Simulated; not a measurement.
# AlP₂H+ (quartet): one geometry, many settings

What do other methods and options give for AlP₂H+ (quartet) at this geometry, and how long do they take?

The runs use an electronic-structure code, Gaussian basis; the settings change from run to run.

28 further runs of the same task are left out: 4 for a known fault of the program, 7 that didn't finish, 17 set aside as unsound or not needed.

## (1) What is computed

The geometry is a PBE0/def2-TZVP stationary point (not a proven minimum) of the parent state, kept for this charge and spin.

4 atoms, charge 1, spin multiplicity 4.

Atoms are counted from 1 here; the program's logs count them from 0.

Bond lengths: Al1–P2 2.256 Å, Al1–P3 2.256 Å, Al1–H4 1.569 Å, P2–P3 2.130 Å. Angles: P2–Al1–P3 56.3°, P2–Al1–H4 151.8°, P3–Al1–H4 151.8°, Al1–P2–P3 61.8°, Al1–P3–P2 61.8°.

As a file:

```xyz
4

Al    0.00000    0.00000    1.35263
P     0.00000    1.06476   -0.63668
P     0.00000   -1.06475   -0.63668
H     0.00000    0.00000    2.92186
```

## (2) NEVPT2(3,7)/6-31G

in.yaml

```yaml
crystal:
  periodic: [false, false, false]
  atoms:
    - {symbol: Al, position_ang: [0.000000, 0.000000, 1.352626]}
    - {symbol: P, position_ang: [0.000000, 1.064756, -0.636684]}
    - {symbol: P, position_ang: [0.000000, -1.064755, -0.636684]}
    - {symbol: H, position_ang: [0.000000, 0.000000, 2.921863]}
basis:
  gaussian: {orbitals: 6-31G}
total_charge: 1
magnetization: {spin_polarized: false, initial_magnetization: 3}
correlation: {method: sc_nevpt2, electrons: all, active_space: {window: {electrons: 3, orbitals: 7}}}
output: {forces: true}
```

Run with:

```
$ dft run in.yaml --threads 1 --pin off --events-out ev --progress --plain --max-ram 2393MiB
```

Log:

```text
Functional definition: HF
  name "HF"
  cite "Fock, Z. Phys. 61, 126 (1930) doi:10.1007/BF01340294"
  parent pbe
  exchange = exact_x
  correlation = 0
450 factors; integrals over basis functions are off by at most 1.4e-4 eV
mean field evaluation 1: about -25127.9261 eV, gradient 9.5e0 eV
mean field evaluation 2: about -25127.9372 eV, gradient 9.6e0 eV
mean field evaluation 4: about -25128.7806 eV, gradient 1.3e0 eV
mean field evaluation 8: about -25128.9065 eV, gradient 1.7e-1 eV
mean field evaluation 16: about -25129.3468 eV, gradient 9.5e-1 eV
mean field evaluation 32: about -25129.3148 eV, gradient 6.1e-1 eV
mean field evaluation 64: about -25127.9658 eV, gradient 5.7e-5 eV
mean field -25129.38231051 eV, -923.4877666042 hartree, gradient 2.2e-6 eV, S^2 3.750000; 10 other end points of the search recorded, 0 dependent functions left out
reference -25129.38231051 eV, -923.4877666042 hartree; 23, 20 occupied and 18, 21 virtual orbitals, 450 factors
state -25129.44312009 eV, -923.4900013150 hartree
state -25129.44312009 eV, -923.4900013150 hartree; corrected -25132.51023628 eV, -923.6027157559 hartree
the calculation of the forces begins
Total energy: -25132.51023628 eV, -923.6027157559 hartree
Atom 0 at     0.000000     0.000000     1.352626 Å, force    -0.000000     0.000000     4.337960 eV/Å
Atom 1 at     0.000000     1.064756    -0.636684 Å, force     0.000000     6.052164    -2.137140 eV/Å
Atom 2 at     0.000000    -1.064755    -0.636684 Å, force     0.000000    -6.052164    -2.137140 eV/Å
Atom 3 at     0.000000     0.000000     2.921863 Å, force    -0.000000    -0.000000    -0.063680 eV/Å
Dipole moment:     0.000000     0.000000     0.567105 e Å
```

Wall time 4.3 s (1 thread of Arm Neoverse V2, shared host).

From the report: 11 determinants; active occupations 1.00, 1.00, 1.00, 0.00, 0.00, 0.00, 0.00.

## (3) NEVPT2(7,5)/STO-3G

Changes to in.yaml since step 2:

```diff
@@ -8,6 +8,5 @@
 basis:
-  gaussian: {orbitals: 6-31G}
+  gaussian: {orbitals: STO-3G}
 total_charge: 1
 magnetization: {spin_polarized: false, initial_magnetization: 3}
-correlation: {method: sc_nevpt2, electrons: all, active_space: {window: {electrons: 3, orbitals: 7}}}
-output: {forces: true}
+correlation: {method: sc_nevpt2, electrons: outside_noble_gas, active_space: {window: {electrons: 7, orbitals: 5}}}
```

Same command.

Log:

```text
Functional definition: HF
  name "HF"
  cite "Fock, Z. Phys. 61, 126 (1930) doi:10.1007/BF01340294"
  parent pbe
  exchange = exact_x
  correlation = 0
298 factors; integrals over basis functions are off by at most 4.7e-5 eV
mean field evaluation 1: about -24848.6057 eV, gradient 1.4e1 eV
mean field evaluation 2: about -24848.6217 eV, gradient 1.4e1 eV
mean field evaluation 4: about -24849.6502 eV, gradient 9.4e-1 eV
mean field evaluation 8: about -24849.6556 eV, gradient 1.1e-6 eV
mean field evaluation 16: about -24849.6177 eV, gradient 8.5e-1 eV
mean field evaluation 32: about -24848.2847 eV, gradient 9.9e-1 eV
mean field -24849.65564156 eV, -913.2080011256 hartree, gradient 4.6e-6 eV, S^2 3.750000; 6 other end points of the search recorded, 0 dependent functions left out
reference -24849.65564156 eV, -913.2080011256 hartree; 23, 20 occupied and 5, 8 virtual orbitals, 298 factors
state -24849.66300116 eV, -913.2082715860 hartree
state -24849.66300116 eV, -913.2082715860 hartree; corrected -24851.66055771 eV, -913.2816804353 hartree
Total energy: -24851.66055771 eV, -913.2816804353 hartree
```

Run time: 0.54 s. Hardware: 1 thread of Arm Neoverse V2, shared host.

From the report: 3 determinants; active occupations 2.00, 2.00, 1.00, 1.00, 1.00.

## (4) BCCD/cc-pVDZ

in.yaml

```yaml
crystal:
  periodic: [false, false, false]
  atoms:
    - {symbol: Al, position_ang: [0.000000, 0.000000, 1.352626]}
    - {symbol: P, position_ang: [0.000000, 1.064756, -0.636684]}
    - {symbol: P, position_ang: [0.000000, -1.064755, -0.636684]}
    - {symbol: H, position_ang: [0.000000, 0.000000, 2.921863]}
basis:
  gaussian: {orbitals: cc-pVDZ, fitting: {mean_field: def2-universal-jkfit}}
total_charge: 1
magnetization: {spin_polarized: true, initial_magnetization: 3}
hamiltonian: {xc: {name: B3LYP}}
correlation: {method: bccd, electrons: outside_noble_gas}
```

Same command.

Log:

```text
Functional definition: B3LYP
  name "B3LYP"
  cite "Stephens, Devlin, Chabalowski & Frisch, J. Phys. Chem. 98, 11623 (1994) doi:10.1021/j100096a001"
  cite "Becke, Phys. Rev. A 38, 3098 (1988) doi:10.1103/PhysRevA.38.3098"
  cite "Lee, Yang & Parr, Phys. Rev. B 37, 785 (1988) doi:10.1103/PhysRevB.37.785"
  cite "Vosko, Wilk & Nusair, Can. J. Phys. 58, 1200 (1980) doi:10.1139/p80-159"
  parameter a0 = 0.2
  parameter ax = 0.72
  parameter ac = 0.81
  exchange = (1 - a0 - ax)*slater_x + ax*b88_x + a0*exact_x
  correlation = (1 - ac)*vwn_rpa_c + ac*lyp_c
402 factors; integrals over basis functions are off by at most 3.8e-1 eV
mean field evaluation 1: about -25178.7960 eV, gradient 1.7e1 eV
mean field evaluation 2: about -25178.7967 eV, gradient 1.7e1 eV
mean field evaluation 4: about -25180.9833 eV, gradient 2.4e0 eV
mean field evaluation 8: about -25181.0481 eV, gradient 1.0e-1 eV
mean field evaluation 16: about -25181.0490 eV, gradient 3.2e-4 eV
mean field evaluation 32: about -25178.7960 eV, gradient 1.7e1 eV
mean field evaluation 64: about -25181.4005 eV, gradient 3.4e-1 eV
mean field -25181.40329405 eV, -925.3995024883 hartree, gradient 1.8e-6 eV, S^2 3.758288; 8 other end points of the search recorded, 0 dependent functions left out
15 core orbitals not correlated: weight in the atoms' cores, before any rotation towards them, 1.000 or more for the frozen orbitals, at most 0.000 for the correlated occupied ones
reference -25133.44369352 eV, -923.6370196768 hartree; 8, 5 occupied and 36, 39 virtual orbitals, 402 factors
second order -6.29449893 eV of doubles, -0.23054820 eV of singles
cycle   1  -7.06197712 eV  change   -5.4e-1 eV  update   7.2e-2
cycle   2  -7.30416218 eV  change   -2.4e-1 eV  update   2.3e-2
cycle   3  -7.34817181 eV  change   -4.4e-2 eV  update   8.8e-3
cycle   4  -7.35013000 eV  change   -2.0e-3 eV  update   3.3e-3
cycle   5  -7.35023176 eV  change   -1.0e-4 eV  update   1.4e-3
cycle   6  -7.35012871 eV  change    1.0e-4 eV  update   6.3e-4
cycle   7  -7.35020439 eV  change   -7.6e-5 eV  update   2.4e-4
cycle   8  -7.35025033 eV  change   -4.6e-5 eV  update   8.8e-5
cycle   9  -7.35023674 eV  change    1.4e-5 eV  update   3.2e-5
cycle  10  -7.35023869 eV  change   -1.9e-6 eV  update   1.1e-5
Total energy: -25140.79393220 eV, -923.9071359663 hartree
```

Wall time 10 s (1 thread of Arm Neoverse V2, shared host).

From the report: ⟨S²⟩ of the determinant 3.758 (pure quartet: 3.75); correlation -7.3502 eV; largest double amplitude 0.06.

## (5) CISD/cc-pVDZ

in.yaml

```yaml
crystal:
  periodic: [false, false, false]
  atoms:
    - {symbol: Al, position_ang: [0.000000, 0.000000, 1.352626]}
    - {symbol: P, position_ang: [0.000000, 1.064756, -0.636684]}
    - {symbol: P, position_ang: [0.000000, -1.064755, -0.636684]}
    - {symbol: H, position_ang: [0.000000, 0.000000, 2.921863]}
basis:
  gaussian: {orbitals: cc-pVDZ}
total_charge: 1
magnetization: {spin_polarized: false, initial_magnetization: 3}
correlation: {active_space: {ras: {orbitals: [5, 3, 36], electrons: 13, max_holes: 2, max_particles: 2}, fixed_orbitals: true}}
accuracy: high
```

Launched as before.

Log:

```text
Functional definition: HF
  name "HF"
  cite "Fock, Z. Phys. 61, 126 (1930) doi:10.1007/BF01340294"
  parent pbe
  exchange = exact_x
  correlation = 0
1265 factors; integrals over basis functions are off by at most 3.5e-9 eV
mean field evaluation 1: about -25131.7810 eV, gradient 1.1e1 eV
mean field evaluation 2: about -25131.7939 eV, gradient 1.1e1 eV
mean field evaluation 4: about -25132.7107 eV, gradient 1.5e0 eV
mean field evaluation 8: about -25132.7639 eV, gradient 4.3e-1 eV
mean field evaluation 16: about -25132.7649 eV, gradient 1.3e-1 eV
mean field evaluation 32: about -25132.7667 eV, gradient 6.3e-7 eV
mean field evaluation 64: about -25132.7667 eV, gradient 8.7e-5 eV
mean field evaluation 96: about -25131.8993 eV, gradient 5.4e-2 eV
mean field -25133.63491829 eV, -923.6440470574 hartree, gradient 1.0e-8 eV, S^2 3.750000; 8 other end points of the search recorded, 0 dependent functions left out
reference -25133.63491829 eV, -923.6440470574 hartree; 23, 20 occupied and 36, 39 virtual orbitals, 1265 factors
state -25140.22264228 eV, -923.8861414488 hartree
Total energy: -25140.22264228 eV, -923.8861414488 hartree
```

Run time: 14 s. Hardware: 1 thread of Arm Neoverse V2, shared host.

From the report: 109,607 determinants.

## (6) MP2 on ROHF/cc-pVDZ

Changes to in.yaml since step 5:

```diff
@@ -11,3 +11,3 @@
 magnetization: {spin_polarized: false, initial_magnetization: 3}
-correlation: {active_space: {ras: {orbitals: [5, 3, 36], electrons: 13, max_holes: 2, max_particles: 2}, fixed_orbitals: true}}
-accuracy: high
+correlation: {method: mp2, electrons: outside_noble_gas}
+scf: {lower_state_search: light}
```

Same command.

Log:

```text
Functional definition: HF
  name "HF"
  cite "Fock, Z. Phys. 61, 126 (1930) doi:10.1007/BF01340294"
  parent pbe
  exchange = exact_x
  correlation = 0
608 factors; integrals over basis functions are off by at most 1.3e-3 eV
mean field evaluation 1: about -25131.7825 eV, gradient 1.1e1 eV
mean field evaluation 2: about -25131.7938 eV, gradient 1.1e1 eV
mean field evaluation 4: about -25132.7106 eV, gradient 1.4e0 eV
mean field evaluation 8: about -25132.7638 eV, gradient 4.3e-1 eV
mean field evaluation 16: about -25132.7648 eV, gradient 1.4e-1 eV
mean field evaluation 32: about -25133.2628 eV, gradient 1.6e0 eV
mean field evaluation 64: about -25133.3637 eV, gradient 2.4e0 eV
mean field evaluation 96: about -25132.8180 eV, gradient 2.4e0 eV
mean field -25133.63481185 eV, -923.6440431460 hartree, gradient 2.7e-6 eV, S^2 3.750000; 10 other end points of the search recorded, 0 dependent functions left out
mean field evaluation 128: about -25133.3425 eV, gradient 3.8e0 eV
mean field evaluation 160: about -25132.3462 eV, gradient 1.1e0 eV
15 core orbitals not correlated: weight in the atoms' cores, before any rotation towards them, 1.000 or more for the frozen orbitals, at most 0.000 for the correlated occupied ones
reference -25133.63481185 eV, -923.6440431460 hartree; 8, 5 occupied and 36, 39 virtual orbitals, 608 factors
second order -6.14630597 eV of doubles, -0.15759887 eV of singles
Total energy: -25139.93871670 eV, -923.8757073761 hartree
```

Run time: 4.8 s. Hardware: 1 thread of Arm Neoverse V2, shared host.

## (7) All runs side by side

Where basis and cores are those of an earlier UCCSDT(Q)/cc-pVDZ run (-25141.2950 eV), and the state is the same kind, the miss against it is given.

| level | correlated | functions | energy (eV) | from UCCSDT(Q) (meV) | time |
| --- | --- | --- | --- | --- | --- |
| NEVPT2(3,7)/6-31G | all | 41 | -25132.5102 |  | 4.3 s |
| NEVPT2(7,5)/STO-3G | outside noble gas | 28 | -24851.6606 |  | 0.54 s |
| BCCD/cc-pVDZ (on B3LYP orbitals) | outside noble gas | 59 | -25140.7939 | 501.0 | 10 s |
| CISD/cc-pVDZ | outside noble gas | 59 | -25140.2226 | 1072.3 | 14 s |
| MP2 on ROHF/cc-pVDZ | outside noble gas | 59 | -25139.9387 | 1356.3 | 4.8 s |

## (8) What came out

| quantity | value |
| --- | --- |
| runs | 5 |
| quickest | NEVPT2(7,5)/STO-3G, 0.54 s |
| slowest | CISD/cc-pVDZ, 14 s |

What this shows: Total energies in different bases, with other cores or another treatment of relativity can't be set against each other. CISD/cc-pVDZ took 25 times as long as NEVPT2(7,5)/STO-3G; the jobs differ in more than the method. Among the correlated runs with a miss given, it spans +501 to +1356 meV. Cores frozen from Kohn-Sham orbitals shift the total energy.
